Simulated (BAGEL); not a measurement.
**HBS (hydrogen boron sulfide): PBE0/def2-TZVPPD (density fitting with cc-pvqz-jkfit)**

What is the energy change on altering one bond length of HBS (hydrogen boron sulfide) at PBE0/def2-TZVPPD (density fitting with cc-pvqz-jkfit)? 

The calculation is run with BAGEL 1.2.2.

3 further runs of the same task are left out: 3 set aside as unsound or not needed.

**Experimental background.**

NIST CCCBDB quotes, for the gas: dipole moment 1.3 D.

How close the calculation comes is told below.

**1. The molecule**

HBS: 3 atoms, total charge 0, spin state singlet. SMILES: `B=S`. Geometry: relaxed at PBE0-D4/def2-TZVP.

Bond lengths: B1–S2 1.598 Å, B1–H3 1.175 Å. Angles: S2–B1–H3 180.0°.

**2. The energy at PBE0/def2-TZVPPD (density fitting with cc-pvqz-jkfit)**

File job.json:

```json
{ "bagel": [

{
  "title": "molecule",
  "basis": "def2-tzvppd.json",
  "df_basis": "cc-pvqz-jkfit",
  "angstrom": true,
  "geometry": [
    { "atom": "B", "xyz": [      -0.038660,      -0.014560,       0.134750 ] },
    { "atom": "S", "xyz": [       0.399170,       0.147640,      -1.393290 ] },
    { "atom": "H", "xyz": [      -0.360510,      -0.133080,       1.258530 ] }
  ]
},

{
  "title": "ks",
  "xc_func": "pbe0"
},

{
  "title": "print",
  "file": "orbitals.molden",
  "orbitals": true
}

]}
```

The basis set def2-TZVPPD is read from a file made from the Basis Set Exchange's data (not shown).

On the command line:

```console
BAGEL_NUM_THREADS=1 BAGEL job.json > job.out
```

The log of the run:

```text
* using 1 threads per process

  ===============================================================
  ===============================================================

  *** Geometry ***

  { "atom" : "B", "xyz" : [     -0.073057,     -0.027514,      0.254641 ] },
  { "atom" : "S", "xyz" : [      0.754322,      0.278999,     -2.632937 ] },
  { "atom" : "H", "xyz" : [     -0.681265,     -0.251485,      2.378277 ] },

  Number of auxiliary basis functions:      305

  Since a DF basis is specified, we compute 2- and 3-index integrals:
    o Being stored without compression. Storage requirement is 0.027 GB

  Number of basis functions:      105
  Number of electrons      :       22

    * METHOD: MOLECULE                             0.09

  *** Kohn-Sham DFT ***

    * Removing 3535 points whose weight is below 1.00e-10
    * Grid points: 41183

  === Nuclear Repulsion ===
    31.8010848270

       - DIIS with orbital gradients will be used.

  === KS iteration (pbe0 / def2-tzvppd.json) ===
      0       -346.55960394          0.26910889           0.12
      1       -275.51722871          0.20025576           0.12
      2       -323.39850769          0.31245975           0.12
      3       -400.20786887          0.16724317           0.12
      4       -414.41807653          0.11241978           0.12
      5       -421.42110983          0.06708244           0.13
      6       -422.88319076          0.03659464           0.13
      7       -422.62380715          0.04993230           0.13
      8       -423.47843553          0.00604545           0.13
      9       -423.49121484          0.00075681           0.12
     10       -423.49136510          0.00018638           0.12
     11       -423.49137466          0.00005480           0.13
     12       -423.49137567          0.00000880           0.13
     13       -423.49137570          0.00000063           0.14
     14       -423.49137570          0.00000008           0.14
     15       -423.49137570          0.00000003           0.13
     16       -423.49137570          0.00000001           0.13
    * SCF iteration converged.

    * Permanent dipole moment:
           (    0.154619,     0.057255,    -0.539643) a.u.

    * METHOD: KS                                   2.32

    * METHOD: PRINT                                0.02

  ===============================================================
```

Wall time 2.6 s (1 thread of Arm Neoverse V2, shared host); peak memory 0.23 GiB.

**3. The distorted shape**

File input.json:

```json
{ "bagel": [

{
  "title": "molecule",
  "basis": "def2-tzvppd.json",
  "df_basis": "cc-pvqz-jkfit",
  "angstrom": true,
  "geometry": [
    { "atom": "B", "xyz": [       0.009618,       0.003218,      -0.033820 ] },
    { "atom": "S", "xyz": [       0.447448,       0.165418,      -1.561860 ] },
    { "atom": "H", "xyz": [      -0.360510,      -0.133080,       1.258530 ] }
  ]
},

{
  "title": "ks",
  "xc_func": "pbe0"
},

{
  "title": "print",
  "file": "orbitals.molden",
  "orbitals": true
}

]}
```

The basis set def2-TZVPPD is read from a file made from the Basis Set Exchange's data (not shown).

On the command line:

```console
BAGEL_NUM_THREADS=1 BAGEL input.json > input.out
```

The log of the run:

```text
* using 1 threads per process

  ===============================================================
  ===============================================================

  *** Geometry ***

  { "atom" : "B", "xyz" : [      0.018175,      0.006081,     -0.063911 ] },
  { "atom" : "S", "xyz" : [      0.845554,      0.312595,     -2.951488 ] },
  { "atom" : "H", "xyz" : [     -0.681265,     -0.251485,      2.378277 ] },

  Number of auxiliary basis functions:      305

  Since a DF basis is specified, we compute 2- and 3-index integrals:
    o Being stored without compression. Storage requirement is 0.027 GB

  Number of basis functions:      105
  Number of electrons      :       22

    * METHOD: MOLECULE                             0.09

  *** Kohn-Sham DFT ***

    * Removing 3353 points whose weight is below 1.00e-10
    * Grid points: 41365

  === Nuclear Repulsion ===
    31.3248548101

       - DIIS with orbital gradients will be used.

  === KS iteration (pbe0 / def2-tzvppd.json) ===
      0       -346.67061744          0.26873519           0.13
      1       -275.34724274          0.19459542           0.13
      2       -323.61417952          0.31204566           0.13
      3       -399.39189639          0.16946753           0.13
      4       -413.44815404          0.11800768           0.13
      5       -419.71115405          0.09740121           0.13
      6       -421.73499502          0.06073866           0.13
      7       -422.10274067          0.06138018           0.13
      8       -423.36987605          0.01709292           0.13
      9       -423.47180455          0.00535840           0.13
     10       -423.47952170          0.00092597           0.13
     11       -423.47971512          0.00015960           0.12
     12       -423.47972410          0.00001964           0.12
     13       -423.47972422          0.00000253           0.12
     14       -423.47972422          0.00000029           0.13
     15       -423.47972422          0.00000004           0.13
     16       -423.47972422          0.00000001           0.13
     17       -423.47972422          0.00000001           0.13
     18       -423.47972422          0.00000000           0.12
    * SCF iteration converged.

    * Permanent dipole moment:
           (    0.147172,     0.054483,    -0.513670) a.u.

    * METHOD: KS                                   2.61

    * METHOD: PRINT                                0.02

  ===============================================================
```

Wall time 2.9 s (1 thread of Arm Neoverse V2, shared host); peak memory 0.23 GiB.

**4. What came out**

Level: PBE0/def2-TZVPPD (density fitting with cc-pvqz-jkfit).

| quantity | value |
| --- | --- |
| first shape: total energy | -423.49138 Eh |
| first shape: dipole moment | 1.43 D |
| first shape: HOMO energy | -8.54 eV |
| first shape: LUMO energy | -1.25 eV |
| first shape: HOMO–LUMO gap | 7.29 eV |
| distorted shape: total energy | -423.47972 Eh |
| distorted shape: dipole moment | 1.37 D |
| distorted shape: HOMO energy | -8.58 eV |
| distorted shape: LUMO energy | -1.26 eV |
| distorted shape: HOMO–LUMO gap | 7.32 eV |
| energy change with the B1–H3 bond stretched from 1.175 to 1.351 Å | 0.317 eV |

What this shows: With the B1–H3 bond stretched from 1.175 to 1.351 Å the energy rises by 0.32 eV (7.3 kcal/mol). Experiment gives 1.30 D for the dipole moment (NIST CCCBDB), so the computed value is 0.13 D (10 %) too high.
